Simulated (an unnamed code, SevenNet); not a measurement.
## How well does each level of theory give the bulk modulus B0 of fcc Pt?

Reference value: 289 GPa (measured, corrected for temperature and zero-point phonon effects; as tabulated in Levämäki et al. (2014), arXiv:1402.3671).

Problem. What do SevenNet-l3i5, LDA, PBE, r²SCAN+SOC, PBE0 give, and how far is each from the reference?

Solution. 
```
level (code)              value (GPa)  cell (Å³/atom)  error (%)
------------------------  -----------  --------------  ---------
SevenNet-l3i5 (SevenNet)          247           15.73      -14.5
LDA (unnamed code)                      307           14.76       +6.2
PBE (unnamed code)                      248           15.65      -14.2
r²SCAN+SOC (unnamed code)               268           15.31       -7.3
PBE0 (unnamed code)                     270           15.13       -6.6
```

Nearest, and too close to rank with a margin of 1.7 % (twice that across the reference) picked here for doubts on the reference and the settings: LDA (+6.2 %), PBE0 (-6.6 %), r²SCAN+SOC (-7.3 %). Farthest off: SevenNet-l3i5 (-14.5 %), PBE (-14.2 %). PBE0's value depends on the fit: 270 GPa from the energies, 275 GPa from the pressures at the same volumes.

Density-functional levels without +SOC have no spin–orbit coupling. Each level is taken at its own relaxed cell. Cutoffs and k meshes differ between the levels. The unnamed code's density-functional and Hartree–Fock values are scalar-relativistic unless marked +SOC, with PAW data made under PBE.

Machine-learned potentials (SevenNet-l3i5) are trained on DFT data, which may include these solids.

Differences are worked out from the printed values.

The unnamed code is a program for electronic structure.
